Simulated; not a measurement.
# SiH₅ (doublet): one geometry, many settings at distance H1–H2 along a hydrogen transfer = 0.693 Å

What do other methods and options give for SiH₅ (doublet) at this geometry, and how long do they take?

The runs use an electronic-structure code, Gaussian basis; the settings change from run to run.

6 further runs of the same task are left out: 1 for a mislabelled method, 5 that didn't finish.

**1. What is computed**

The geometry derives from fragments relaxed apart (PBE0/def2-TZVP) and kept rigid, so it is no stationary point. A hydrogen atom is moved between rigid fragments.

6 atoms, charge 0, spin multiplicity 2.

Atoms are counted from 1 here; the program's logs count them from 0.

Bond lengths: H1–H2 0.693 Å, Si3–H4 1.486 Å, Si3–H5 1.486 Å, Si3–H6 1.486 Å. Angles: H4–Si3–H5 111.3°, H4–Si3–H6 111.3°, H5–Si3–H6 111.3°.

Geometry (Å):

```xyz
6
H5Si
H    -2.4269    0.0000    0.0000
H    -1.7339    0.0000    0.0000
Si    0.0911    0.0000    0.0000
H     0.5410   -1.4163    0.0000
H     0.5410    0.7081   -1.2265
H     0.5410    0.7081    1.2265
```

**2. CASSCF(3,5)/def2-mTZVP**

Contents of in.yaml:

```yaml
crystal:
  periodic: [false, false, false]
  atoms:
    - {symbol: H, position_ang: [-2.426926, 0.000000, -0.000001]}
    - {symbol: H, position_ang: [-1.733926, 0.000000, -0.000001]}
    - {symbol: Si, position_ang: [0.091074, 0.000000, 0.000000]}
    - {symbol: H, position_ang: [0.541048, -1.416253, 0.000001]}
    - {symbol: H, position_ang: [0.541048, 0.708126, -1.226511]}
    - {symbol: H, position_ang: [0.541047, 0.708127, 1.226511]}
basis:
  gaussian: {orbitals: def2-mTZVP}
magnetization: {spin_polarized: false, initial_magnetization: 1}
correlation: {active_space: {window: {electrons: 3, orbitals: 5}}}
```

Run with:

```sh
$ dft run in.yaml --threads 1 --pin off --events-out ev --progress --plain --max-ram 2393MiB
```

The program printed:

```text
Functional definition: HF
  name "HF"
  cite "Fock, Z. Phys. 61, 126 (1930) doi:10.1007/BF01340294"
  parent pbe
  exchange = exact_x
  correlation = 0
366 factors; integrals over basis functions are off by at most 1.6e-3 eV
mean field evaluation 1: about -7937.0517 eV, gradient 9.9e0 eV
mean field evaluation 2: about -7937.0499 eV, gradient 9.9e0 eV
mean field evaluation 4: about -7937.7802 eV, gradient 4.3e-1 eV
mean field evaluation 8: about -7937.7827 eV, gradient 3.2e-4 eV
mean field -7937.78274682 eV, -291.7081355234 hartree, gradient 8.2e-7 eV, S^2 0.750000; 0 other end points of the search recorded, 0 dependent functions left out
reference -7937.78274682 eV, -291.7081355234 hartree; 10, 9 occupied and 27, 28 virtual orbitals, 366 factors
state -7938.51083208 eV, -291.7348921629 hartree
Total energy: -7938.51083208 eV, -291.7348921629 hartree
```

It took 0.81 s on 1 thread of Arm Neoverse V1, shared host.

From the report: 50 determinants; active occupations 1.97, 1.00, 0.02, 0.01, 0.00.

**3. CCSD(T) on ROHF/cc-pVDZ**

in.yaml: that of step 2 with these lines changed.

```diff
@@ -10,4 +10,5 @@
 basis:
-  gaussian: {orbitals: def2-mTZVP}
+  gaussian: {orbitals: cc-pVDZ}
 magnetization: {spin_polarized: false, initial_magnetization: 1}
-correlation: {active_space: {window: {electrons: 3, orbitals: 5}}}
+hamiltonian: {pseudopotentials: {relativity: scalar}}
+correlation: {method: ccsd_t, electrons: outside_noble_gas}
```

The command is unchanged.

The program printed (excerpt; [...] marks lines left out):

```text
Functional definition: HF
  name "HF"
  cite "Fock, Z. Phys. 61, 126 (1930) doi:10.1007/BF01340294"
  parent pbe
[...]
395 factors; integrals over basis functions are off by at most 1.1e-3 eV
[...]
mean field -7952.53424947 eV, -292.2502432467 hartree, gradient 1.9e-6 eV, S^2 0.750000; 0 other end points of the search recorded, 0 dependent functions left out
5 core orbitals not correlated: weight in the atoms' cores, before any rotation towards them, 1.000 or more for the frozen orbitals, at most 0.000 for the correlated occupied ones
reference -7952.53424947 eV, -292.2502432467 hartree; 5, 4 occupied and 33, 34 virtual orbitals, 395 factors
second order -3.51927012 eV of doubles, -0.05488776 eV of singles
cycle   1  -4.26701961 eV  change   -6.9e-1 eV  update   5.9e-2
[...]
cycle  10  -4.51908752 eV  change   -3.4e-6 eV  update   2.8e-6
perturbative correction -0.07805053 eV, -0.0028683040 hartree
Total energy: -7957.13138752 eV, -292.4191849540 hartree
Relativity: scalar
```

Wall time 0.87 s (1 thread of Arm Neoverse V1, shared host).

From the report: correlation -4.5971 eV; T1 0.018; largest double amplitude 0.03.

**4. CCSDT on UHF/6-31G***

in.yaml: that of step 3 with these lines changed.

```diff
@@ -10,5 +10,6 @@
 basis:
-  gaussian: {orbitals: cc-pVDZ}
-magnetization: {spin_polarized: false, initial_magnetization: 1}
-hamiltonian: {pseudopotentials: {relativity: scalar}}
-correlation: {method: ccsd_t, electrons: outside_noble_gas}
+  gaussian: {orbitals: "6-31G*"}
+magnetization: {spin_polarized: true, initial_magnetization: 1}
+correlation: {method: ccsdt, electrons: valence}
+accuracy: high
+scf: {omitted_lower_state_checks: [cluster_reference]}
```

Launched as before.

The program printed (excerpt; [...] marks lines left out):

```text
Functional definition: HF
  name "HF"
  cite "Fock, Z. Phys. 61, 126 (1930) doi:10.1007/BF01340294"
  parent pbe
[...]
615 factors; integrals over basis functions are off by at most 4.2e-9 eV
[...]
mean field -7937.35161716 eV, -291.6922918004 hartree, gradient 2.6e-8 eV, S^2 0.762686; 0 other end points of the search recorded, 0 dependent functions left out
5 core orbitals not correlated: weight in the atoms' cores, before any rotation towards them, 1.000 or more for the frozen orbitals, at most 0.000 for the correlated occupied ones
reference -7937.35161716 eV, -291.6922918004 hartree; 5, 4 occupied and 19, 20 virtual orbitals, 615 factors
second order -2.41188429 eV of doubles, -0.00000000 eV of singles
cycle   1  -2.94944173 eV  change   -5.4e-1 eV  update   6.2e-2
[...]
cycle  21  -3.28149004 eV  change   5.1e-10 eV  update  8.9e-10
Total energy: -7940.63310719 eV, -291.8128843350 hartree
Checks for a lower state left out: cluster_reference
```

Run time: 2.5 s. Hardware: 1 thread of Arm Neoverse V1, shared host.

From the report: ⟨S²⟩ of the determinant 0.763 (pure doublet: 0.75); correlation -3.2815 eV; T1 0.015; largest double amplitude 0.03.

**5. CCSDT(Q) on UHF/6-31G**

in.yaml: that of step 4 with these lines changed.

```diff
@@ -10,6 +10,4 @@
 basis:
-  gaussian: {orbitals: "6-31G*"}
+  gaussian: {orbitals: 6-31G, fitting: {mean_field: def2-universal-jkfit}}
 magnetization: {spin_polarized: true, initial_magnetization: 1}
-correlation: {method: ccsdt, electrons: valence}
-accuracy: high
-scf: {omitted_lower_state_checks: [cluster_reference]}
+correlation: {method: ccsdt_q, electrons: outside_noble_gas}
```

Same command.

The program printed (excerpt; [...] marks lines left out):

```text
Functional definition: HF
  name "HF"
  cite "Fock, Z. Phys. 61, 126 (1930) doi:10.1007/BF01340294"
  parent pbe
[...]
218 factors; integrals over basis functions are off by at most 8.1e-2 eV
[...]
mean field -7936.29247452 eV, -291.6533690264 hartree, gradient 1.4e-6 eV, S^2 0.763704; 0 other end points of the search recorded, 0 dependent functions left out
5 core orbitals not correlated: weight in the atoms' cores, before any rotation towards them, 1.000 or more for the frozen orbitals, at most 0.000 for the correlated occupied ones
reference -7936.29247452 eV, -291.6533690264 hartree; 5, 4 occupied and 13, 14 virtual orbitals, 218 factors
second order -1.82493859 eV of doubles, -0.00000000 eV of singles
cycle   1  -2.30347121 eV  change   -4.8e-1 eV  update   5.7e-2
[...]
cycle  12  -2.58398559 eV  change   -9.3e-8 eV  update   5.3e-7
perturbative correction -0.00090387 eV, -0.0000332168 hartree
Total energy: -7938.87736399 eV, -291.7483619622 hartree
```

Wall time 2.3 s (1 thread of Arm Neoverse V1, shared host).

From the report: ⟨S²⟩ of the determinant 0.764 (pure doublet: 0.75); correlation -2.5849 eV; T1 0.010; largest double amplitude 0.04.

**6. All runs side by side**

```csv
level,correlated,functions,energy (eV),time
"CASSCF(3,5)/def2-mTZVP",,37,-7938.5108,0.81 s
CCSD(T) on ROHF/cc-pVDZ (relativity set),outside noble gas,43,-7957.1314,0.87 s
CCSDT on UHF/6-31G*,valence,29,-7940.6331,2.5 s
CCSDT(Q) on UHF/6-31G,outside noble gas,23,-7938.8774,2.3 s
```

**7. Results**

```
quantity                           value
    runs                               4
quickest  CASSCF(3,5)/def2-mTZVP, 0.81 s
 slowest      CCSDT on UHF/6-31G*, 2.5 s
```

**Reading.** Total energies in different bases, with other cores or another treatment of relativity can't be set against each other. CCSDT on UHF/6-31G* took 3 times as long as CASSCF(3,5)/def2-mTZVP; the jobs differ in more than the method.
